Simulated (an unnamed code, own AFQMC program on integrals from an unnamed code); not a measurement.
# AlCCl (triplet): AFQMC on the coupled-cluster ladder at angle Al1–C2–Cl3 = 105.7°, cc-pVDZ

Aim: compute AlCCl (triplet) with auxiliary-field quantum Monte Carlo on the same integrals as coupled cluster, and set the energies side by side.

Method: cc-pVDZ, frozen cores; program: unnamed code, Gaussian basis, and an in-house AFQMC program on its integrals; all values are calculated.

The runs, in order: PBE (unrestricted); r2SCAN (unrestricted); PBE0 (unrestricted); B3LYP (unrestricted); wB97M-V (unrestricted); B2PLYP (unrestricted); CCSD(T) on UHF; CCSDT(Q) on UHF; Phaseless AFQMC, CISD trial on UHF; Phaseless AFQMC, single-determinant trial on UHF; Free-projection AFQMC, CISD trial on UHF.

### Step 1. The geometry

The geometry derives from a PBE0/def2-TZVP stationary point (not a proven minimum). One angle is set to the value named; bond lengths are kept.

3 atoms, charge 0, spin multiplicity 3.

Atoms are counted from 1 here; the program's logs count them from 0.

Bond lengths: Al1–C2 1.945 Å, C2–Cl3 1.645 Å. Angles: Al1–C2–Cl3 105.7°.

### Step 2. PBE (unrestricted)

The input, in.yaml:

```yaml
crystal:
  periodic: [false, false, false]
  atoms:
    - {symbol: Al, position_ang: [0.275712, 0.000000, 1.613031]}
    - {symbol: C, position_ang: [-0.898954, 0.000000, 0.062659]}
    - {symbol: Cl, position_ang: [0.094715, 0.000000, -1.248826]}
basis:
  gaussian: {orbitals: cc-pVDZ}
magnetization: {spin_polarized: true, initial_magnetization: 2}
hamiltonian: {xc: {name: PBE}}
output: {orbitals: {seedname: orbitals}}
```

Started as:

```bash
$ dft run in.yaml --threads 1 --pin off --events-out ev --progress --plain --max-ram 1382MiB
```

The log of the run:

```text
Functional definition: PBE
  name "PBE"
  cite "Perdew, Burke & Ernzerhof, Phys. Rev. Lett. 77, 3865 (1996) doi:10.1103/PhysRevLett.77.3865"
  parent pbe
  parameter kappa = 0.804
  parameter beta = 0.06672455060314922
  exchange = pbe_x(kappa = kappa, mu = beta*pi^2/3)
  correlation = pbe_c(beta = beta)
511 factors; integrals over basis functions are off by at most 1.5e-3 eV
mean field evaluation 1: about -20132.8032 eV, gradient 4.1e1 eV
mean field evaluation 2: about -20066.8849 eV, gradient 8.0e1 eV
mean field evaluation 4: about -20134.4677 eV, gradient 2.9e1 eV
mean field evaluation 8: about -20142.6172 eV, gradient 2.8e-1 eV
mean field evaluation 16: about -20142.6163 eV, gradient 4.6e-4 eV
mean field -20142.61626150 eV, -740.2274944544 hartree, gradient 3.1e-5 eV, S^2 2.008430; 0 other end points of the search recorded, 0 dependent functions left out
reference -20142.61629071 eV, -740.2274955277 hartree; 19, 17 occupied and 31, 33 virtual orbitals, 511 factors
Total energy: -20142.61629071 eV, -740.2274955277 hartree
```

Wall time 0.66 s (1 thread of AMD EPYC 9R45 (Zen 5), shared host).

From the report: ⟨S²⟩ of the determinant 2.008 (pure triplet: 2.00).

### Step 3. r2SCAN (unrestricted)

Changes to in.yaml since step 2:

```diff
@@ -9,3 +9,2 @@
 magnetization: {spin_polarized: true, initial_magnetization: 2}
-hamiltonian: {xc: {name: PBE}}
-output: {orbitals: {seedname: orbitals}}
+hamiltonian: {xc: {name: r2SCAN}}
```

The command is unchanged.

The log of the run:

```text
Functional definition: r2SCAN
  name "r2SCAN"
  cite "Furness, Kaplan, Ning, Perdew & Sun, J. Phys. Chem. Lett. 11, 8208 (2020) doi:10.1021/acs.jpclett.0c02405"
  cite "Furness, Kaplan, Ning, Perdew & Sun, J. Phys. Chem. Lett. 11, 9248 (2020) doi:10.1021/acs.jpclett.0c03077"
  parent r2scan
  parameter k0 = 0.174
  parameter k1 = 0.065
  parameter a1 = 4.9479
  exchange = r2scan_x(k0 = k0, k1 = k1, a1 = a1)
  correlation = r2scan_c
511 factors; integrals over basis functions are off by at most 1.5e-3 eV
mean field evaluation 1: about -20142.9153 eV, gradient 3.5e1 eV
mean field evaluation 2: about -20096.2077 eV, gradient 7.1e1 eV
mean field evaluation 4: about -20147.9736 eV, gradient 1.7e1 eV
mean field evaluation 8: about -20150.5393 eV, gradient 2.0e-1 eV
mean field evaluation 16: about -20150.5364 eV, gradient 3.0e-3 eV
mean field -20150.53637062 eV, -740.5185530960 hartree, gradient 4.2e-5 eV, S^2 2.021158; 3 other end points of the search recorded, 0 dependent functions left out
reference -20150.53638117 eV, -740.5185534838 hartree; 19, 17 occupied and 31, 33 virtual orbitals, 511 factors
Total energy: -20150.53638117 eV, -740.5185534838 hartree
```

Wall time 1.7 s (1 thread of AMD EPYC 9R45 (Zen 5), shared host).

From the report: ⟨S²⟩ of the determinant 2.021 (pure triplet: 2.00).

### Step 4. PBE0 (unrestricted)

Changes to in.yaml since step 3:

```diff
@@ -9,2 +9,3 @@
 magnetization: {spin_polarized: true, initial_magnetization: 2}
-hamiltonian: {xc: {name: r2SCAN}}
+hamiltonian: {xc: {name: PBE0}}
+output: {orbitals: {seedname: orbitals}}
```

Same command.

The log of the run, shortened:

```text
Functional definition: PBE0
  name "PBE0"
  cite "Adamo & Barone, J. Chem. Phys. 110, 6158 (1999) doi:10.1063/1.478522"
  cite "Perdew, Burke & Ernzerhof, Phys. Rev. Lett. 77, 3865 (1996) doi:10.1103/PhysRevLett.77.3865"
  parent pbe
[...]
511 factors; integrals over basis functions are off by at most 1.5e-3 eV
[...]
mean field -20144.25812578 eV, -740.2878318537 hartree, gradient 7.9e-5 eV, S^2 2.014087; 4 other end points of the search recorded, 0 dependent functions left out
reference -20144.25814755 eV, -740.2878326539 hartree; 19, 17 occupied and 31, 33 virtual orbitals, 511 factors
Total energy: -20144.25814755 eV, -740.2878326539 hartree
```

Run time: 1.1 s. Hardware: 1 thread of AMD EPYC 9R45 (Zen 5), shared host.

From the report: ⟨S²⟩ of the determinant 2.014 (pure triplet: 2.00).

### Step 5. B3LYP (unrestricted)

Changes to in.yaml since step 4:

```diff
@@ -9,3 +9,2 @@
 magnetization: {spin_polarized: true, initial_magnetization: 2}
-hamiltonian: {xc: {name: PBE0}}
-output: {orbitals: {seedname: orbitals}}
+hamiltonian: {xc: {name: B3LYP}}
```

The command is unchanged.

The log of the run, shortened:

```text
Functional definition: B3LYP
  name "B3LYP"
  cite "Stephens, Devlin, Chabalowski & Frisch, J. Phys. Chem. 98, 11623 (1994) doi:10.1021/j100096a001"
  cite "Becke, Phys. Rev. A 38, 3098 (1988) doi:10.1103/PhysRevA.38.3098"
  cite "Lee, Yang & Parr, Phys. Rev. B 37, 785 (1988) doi:10.1103/PhysRevB.37.785"
  cite "Vosko, Wilk & Nusair, Can. J. Phys. 58, 1200 (1980) doi:10.1139/p80-159"
[...]
511 factors; integrals over basis functions are off by at most 1.5e-3 eV
[...]
mean field -20153.63486245 eV, -740.6324205708 hartree, gradient 6.0e-5 eV, S^2 2.010315; 0 other end points of the search recorded, 0 dependent functions left out
reference -20153.63505609 eV, -740.6324276869 hartree; 19, 17 occupied and 31, 33 virtual orbitals, 511 factors
Total energy: -20153.63505609 eV, -740.6324276869 hartree
```

Run time: 0.81 s. Hardware: 1 thread of AMD EPYC 9R45 (Zen 5), shared host.

From the report: ⟨S²⟩ of the determinant 2.010 (pure triplet: 2.00).

### Step 6. wB97M-V (unrestricted)

Changes to in.yaml since step 5:

```diff
@@ -9,2 +9,3 @@
 magnetization: {spin_polarized: true, initial_magnetization: 2}
-hamiltonian: {xc: {name: B3LYP}}
+hamiltonian: {xc: {name: wB97M-V}}
+output: {orbitals: {seedname: orbitals}}
```

The command is unchanged.

The log of the run, shortened:

```text
Functional definition: wB97M-V
  name "wB97M-V"
  cite "Mardirossian & Head-Gordon, J. Chem. Phys. 144, 214110 (2016) doi:10.1063/1.4952647"
  cite "Becke, J. Chem. Phys. 107, 8554 (1997) doi:10.1063/1.475007"
  cite "Vydrov & Van Voorhis, J. Chem. Phys. 133, 244103 (2010) doi:10.1063/1.3521275"
  # Of w^i u^j: cxij and so on, Table III.
[...]
  gx(w, u) = 1 - cx + cx01*u + cx10*w
  gss(w, u) = css00 + css04*u^4 + css10*w + css20*w^2 + css43*w^4*u^3
  gos(w, u) = cos00 + cos10*w + (cos20 + cos21*u)*w^2 + (cos60 + cos61*u)*w^6
[...]
      + integral(e_c_pw_mod_opposite_spin*gos(b97_w_opposite, b97_u_opposite)) + vv10(b, c)
511 factors; integrals over basis functions are off by at most 1.5e-3 eV
144 factors; integrals over basis functions are off by at most 1.8e-5 eV
[...]
mean field -20151.42752914 eV, -740.5513025678 hartree, gradient 6.9e-5 eV, S^2 2.006981; 0 other end points of the search recorded, 0 dependent functions left out
reference -20151.42756188 eV, -740.5513037708 hartree; 19, 17 occupied and 31, 33 virtual orbitals, 511 factors
Total energy: -20151.42756188 eV, -740.5513037708 hartree
```

It took 3 s on 1 thread of AMD EPYC 9R45 (Zen 5), shared host.

From the report: ⟨S²⟩ of the determinant 2.007 (pure triplet: 2.00).

### Step 7. B2PLYP (unrestricted)

Changes to in.yaml since step 6:

```diff
@@ -9,3 +9,3 @@
 magnetization: {spin_polarized: true, initial_magnetization: 2}
-hamiltonian: {xc: {name: wB97M-V}}
-output: {orbitals: {seedname: orbitals}}
+hamiltonian: {xc: {name: B2PLYP}}
+correlation: {electrons: outside_noble_gas}
```

Launched as before.

The log of the run, shortened:

```text
Functional definition: B2PLYP
  name "B2PLYP"
  cite "Grimme, J. Chem. Phys. 124, 034108 (2006) doi:10.1063/1.2148954"
  cite "Becke, Phys. Rev. A 38, 3098 (1988) doi:10.1103/PhysRevA.38.3098"
  cite "Lee, Yang & Parr, Phys. Rev. B 37, 785 (1988) doi:10.1103/PhysRevB.37.785"
[...]
511 factors; integrals over basis functions are off by at most 1.5e-3 eV
[...]
mean field -20141.87911261 eV, -740.2004047325 hartree, gradient 3.3e-6 eV, S^2 2.020420; 4 other end points of the search recorded, 0 dependent functions left out
11 core orbitals not correlated: weight in the atoms' cores, before any rotation towards them, 1.000 or more for the frozen orbitals, at most 0.000 for the correlated occupied ones
reference -20141.87923507 eV, -740.2004092327 hartree; 8, 6 occupied and 31, 33 virtual orbitals, 511 factors
second order -9.25682778 eV of doubles, -0.00000000 eV of singles
Total energy: -20144.37857857 eV, -740.2922584122 hartree
```

Wall time 1.3 s (1 thread of AMD EPYC 9R45 (Zen 5), shared host).

From the report: ⟨S²⟩ of the determinant 2.020 (pure triplet: 2.00).

### Step 8. CCSD(T) on UHF

Changes to in.yaml since step 7:

```diff
@@ -9,3 +9,2 @@
 magnetization: {spin_polarized: true, initial_magnetization: 2}
-hamiltonian: {xc: {name: B2PLYP}}
-correlation: {electrons: outside_noble_gas}
+correlation: {method: ccsd_t, electrons: outside_noble_gas, hamiltonian_folder: ham}
```

Launched as before.

The log of the run, shortened:

```text
Functional definition: HF
  name "HF"
  cite "Fock, Z. Phys. 61, 126 (1930) doi:10.1007/BF01340294"
  parent pbe
[...]
511 factors; integrals over basis functions are off by at most 1.5e-3 eV
[...]
mean field -20114.15594183 eV, -739.1815969976 hartree, gradient 1.9e-6 eV, S^2 2.102746; 12 other end points of the search recorded, 0 dependent functions left out
determinant -20114.15594183 eV, -739.1815969976 hartree, with singles and doubles -20122.36802795 eV, -739.4833855962 hartree
determinant -20111.70844544 eV, -739.0916531642 hartree, with singles and doubles -20119.90735757 eV, -739.3929576277 hartree
determinant -20111.15857330 eV, -739.0714457358 hartree, with singles and doubles -20119.45774570 eV, -739.3764346963 hartree
determinant -20111.04127949 eV, -739.0671352677 hartree, with singles and doubles -20119.37469446 eV, -739.3733826194 hartree
determinant -20111.03531202 eV, -739.0669159675 hartree, with singles and doubles -20119.14510037 eV, -739.3649451923 hartree
determinant -20111.00474258 eV, -739.0657925614 hartree, with singles and doubles -20119.29454155 eV, -739.3704370544 hartree
11 core orbitals not correlated: weight in the atoms' cores, before any rotation towards them, 1.000 or more for the frozen orbitals, at most 0.000 for the correlated occupied ones
reference -20114.15594183 eV, -739.1815969976 hartree; 8, 6 occupied and 31, 33 virtual orbitals, 511 factors
second order -7.13506863 eV of doubles, -0.00000000 eV of singles
cycle   1  -8.21345184 eV  change   -1.4e-3 eV  update   2.9e-3
[...]
cycle  10  -8.21560226 eV  change    4.9e-6 eV  update   6.8e-6
perturbative correction -0.26488583 eV, -0.0097343748 hartree
Total energy: -20122.63642992 eV, -739.4932491868 hartree
```

Wall time 3.4 s (1 thread of AMD EPYC 9R45 (Zen 5), shared host).

From the report: ⟨S²⟩ of the determinant 2.103 (pure triplet: 2.00); correlation -8.4805 eV; T1 0.039; largest double amplitude 0.10.

This run also writes the integrals to the folder ham.

(Part 1 of 2 ends here.)
